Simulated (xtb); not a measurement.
xtb input (GFN1-xTB):

```bash
xtb mol.xyz --gfn 1 --sp --chrg -1 --uhf 0
```
mol.xyz:
```
8

C     -0.00155029     1.50196649    -0.45166829
S     -0.01239716     0.12323346     0.57976964
C      0.01896339    -1.47872388    -0.43190787
H      0.91934809     1.64260953    -1.02669247
H     -0.90073509     1.62984334    -1.06289763
H      0.01148869    -2.34173312     0.24815888
H     -0.85846291    -1.52720035    -1.08442388
H      0.92223725    -1.51471040    -1.04900214
```

Output:

```
           -------------------------------------------------
          |                Calculation Setup                |
           -------------------------------------------------

           -------------------------------------------------
          |                 G F N 1 - x T B                 |
           -------------------------------------------------

        Reference                      10.1021/acs.jctc.7b00118
      * Hamiltonian:
        H0-scaling (s, p, d)           1.850000    2.250000    2.000000
        zeta-weighting                 0.000000
      * Dispersion:
        s8                             2.400000
        a1                             0.630000
        a2                             5.000000
        s9                             0.000000
      * Repulsion:
        kExp                           1.500000
        rExp                           1.000000
      * Coulomb:
        alpha                          2.000000
        third order                    atomic
        anisotropic                    false
      * Halogen bond correction:
        rad-scale                      1.300000
        damping                        0.440000

          ...................................................
          :                      SETUP                      :
          :.................................................:
          :  # basis functions                  28          :
          :  # atomic orbitals                  27          :
          :  # shells                           17          :
          :  # electrons                        20          :
          :  # halogen bonds                     0          :
          :  max. iterations                   250          :
          :  Hamiltonian                  GFN1-xTB          :
          :  restarted?                      false          :
          :  GBSA solvation                  false          :
          :  PC potential                    false          :
          :  electronic temp.          300.0000000     K    :
          :  accuracy                    1.0000000          :
          :  -> integral cutoff          0.2500000E+02      :
          :  -> integral neglect         0.1000000E-07      :
          :  -> SCF convergence          0.1000000E-05 Eh   :
          :  -> wf. convergence          0.2000000E-04 e    :
          :  Broyden damping             0.4000000          :
          :  net charge                         -1          :
          :  unpaired electrons                  0          :
          ...................................................

 iter      E             dE          RMSdq      gap      omega  full diag
   1    -10.8039500 -0.108040E+02  0.810E+00    4.69       0.0  T
   2    -10.8363236 -0.323736E-01  0.459E+00    3.93       1.0  T
   3    -10.8366174 -0.293775E-03  0.884E-01    3.76       1.0  T
   4    -10.8371192 -0.501787E-03  0.114E-01    3.93       1.0  T
   5    -10.8371374 -0.181755E-04  0.415E-02    3.89       1.0  T
   6    -10.8371401 -0.277030E-05  0.520E-03    3.89       6.8  T
   7    -10.8371402 -0.178546E-07  0.124E-03    3.89      28.6  T
   8    -10.8371402 -0.126551E-07  0.128E-04    3.89     277.0  T
   9    -10.8371402  0.821743E-11  0.765E-05    3.89     461.9  T

   *** convergence criteria satisfied after 9 iterations ***

         #    Occupation            Energy/Eh            Energy/eV
      -------------------------------------------------------------
         1        2.0000           -0.5814892             -15.8231
       ...           ...                  ...                  ...
         4        2.0000           -0.3096580              -8.4262
         5        2.0000           -0.3086330              -8.3983
         6        2.0000           -0.2585122              -7.0345
         7        2.0000           -0.2452446              -6.6734
         8        2.0000           -0.1956847              -5.3249
         9        2.0000           -0.1229044              -3.3444
        10        2.0000           -0.0859343              -2.3384 (HOMO)
        11                          0.0568972               1.5483 (LUMO)
        12                          0.1063681               2.8944
        13                          0.1176488               3.2014
        14                          0.1380103               3.7555
        15                          0.1451105               3.9487
       ...                                ...                  ...
        27                          0.6546837              17.8148
      -------------------------------------------------------------
                  HL-Gap            0.1428315 Eh            3.8866 eV
             Fermi-level           -0.0145185 Eh           -0.3951 eV

 SCC (total)                   0 d,  0 h,  0 min,  0.007 sec
 SCC setup                      ...        0 min,  0.000 sec (  1.837%)
 Dispersion                     ...        0 min,  0.000 sec (  0.870%)
 classical contributions        ...        0 min,  0.000 sec (  0.380%)
 integral evaluation            ...        0 min,  0.002 sec ( 25.147%)
 iterations                     ...        0 min,  0.002 sec ( 29.978%)
 molecular gradient             ...        0 min,  0.003 sec ( 39.360%)
 printout                       ...        0 min,  0.000 sec (  2.241%)

         :::::::::::::::::::::::::::::::::::::::::::::::::::::
         ::                     SUMMARY                     ::
         :::::::::::::::::::::::::::::::::::::::::::::::::::::
         :: total energy             -10.741488891536 Eh    ::
         :: gradient norm              0.018364436586 Eh/a0 ::
         :: HOMO-LUMO gap              3.886642771488 eV    ::
         ::.................................................::
         :: SCC energy               -10.837140177000 Eh    ::
         :: -> electrostatic           0.135577312853 Eh    ::
         :: repulsion energy           0.097716710302 Eh    ::
         :: dispersion energy         -0.002065424837 Eh    ::
         :: halogen bond corr.         0.000000000000 Eh    ::
         :: add. restraining           0.000000000000 Eh    ::
         :: total charge              -1.000000000000 e     ::
         :::::::::::::::::::::::::::::::::::::::::::::::::::::

           -------------------------------------------------
          |                Property Printout                |
           -------------------------------------------------

    * Orbital Energies and Occupations

         #    Occupation            Energy/Eh            Energy/eV
      -------------------------------------------------------------
         1        2.0000           -0.5814892             -15.8231
         2        2.0000           -0.4115694             -11.1994
         3        2.0000           -0.3274040              -8.9091
         4        2.0000           -0.3096580              -8.4262
         5        2.0000           -0.3086330              -8.3983
         6        2.0000           -0.2585122              -7.0345
         7        2.0000           -0.2452446              -6.6734
         8        2.0000           -0.1956847              -5.3249
         9        2.0000           -0.1229044              -3.3444
        10        2.0000           -0.0859343              -2.3384 (HOMO)
        11                          0.0568972               1.5483 (LUMO)
        12                          0.1063681               2.8944
        13                          0.1176488               3.2014
        14                          0.1380103               3.7555
        15                          0.1451105               3.9487
        16                          0.1836960               4.9986
        17                          0.2026985               5.5157
Note: The following floating-point exceptions are signalling: IEEE_DENORMAL
normal termination of xtb
        18                          0.2507815               6.8241
        19                          0.2579360               7.0188
        20                          0.2639691               7.1830
        21                          0.3641445               9.9089
       ...                                ...                  ...
        27                          0.6546837              17.8148
      -------------------------------------------------------------
                  HL-Gap            0.1428315 Eh            3.8866 eV
             Fermi-level           -0.0145185 Eh           -0.3951 eV

  Mulliken/CM5 charges         n(s)   n(p)   n(d)
     1C    -0.40919 -0.49009   1.053  3.356  0.000
     2S    -0.24585 -0.28997   1.924  4.252  0.070
     3C    -0.10320 -0.23565   1.022  3.081  0.000
     4H    -0.06750 -0.01533   1.067  0.000  0.000
     5H    -0.06750 -0.01533   1.067  0.000  0.000
     6H    -0.04504  0.00557   1.045  0.000  0.000
     7H    -0.03086  0.02041   1.031  0.000  0.000
     8H    -0.03086  0.02041   1.031  0.000  0.000

Wiberg/Mayer (AO) data.
largest (>0.10) Wiberg bond orders for each atom

 ---------------------------------------------------------------------------
     #   Z sym  total        # sym  WBO       # sym  WBO       # sym  WBO
 ---------------------------------------------------------------------------
     1   6 C    3.405 --     2 S    1.244     4 H    0.996     5 H    0.996
                             3 C    0.139
     2  16 S    2.159 --     1 C    1.244     3 C    0.843
     3   6 C    3.966 --     7 H    0.994     8 H    0.994     6 H    0.993
                             2 S    0.843     1 C    0.139
     4   1 H    1.022 --     1 C    0.996
     5   1 H    1.022 --     1 C    0.996
     6   1 H    1.019 --     3 C    0.993
     7   1 H    1.030 --     3 C    0.994
     8   1 H    1.030 --     3 C    0.994
 ---------------------------------------------------------------------------

Topologies differ in total number of bonds
Writing topology from bond orders to xtbtopo.mol

 dipole moment from electron density (au)
     X       Y       Z
   0.0118  -1.5376  -0.0533  total (Debye):    3.911

           -------------------------------------------------
          | TOTAL ENERGY              -10.741488891536 Eh   |
          | GRADIENT NORM               0.018364436586 Eh/α |
          | HOMO-LUMO GAP               3.886642771488 eV   |
           -------------------------------------------------

------------------------------------------------------------------------
------------------------------------------------------------------------
 total:
 SCF:
```

It need not be the lowest isomer of its formula. Whether it binds its extra electron was not tested at this geometry.
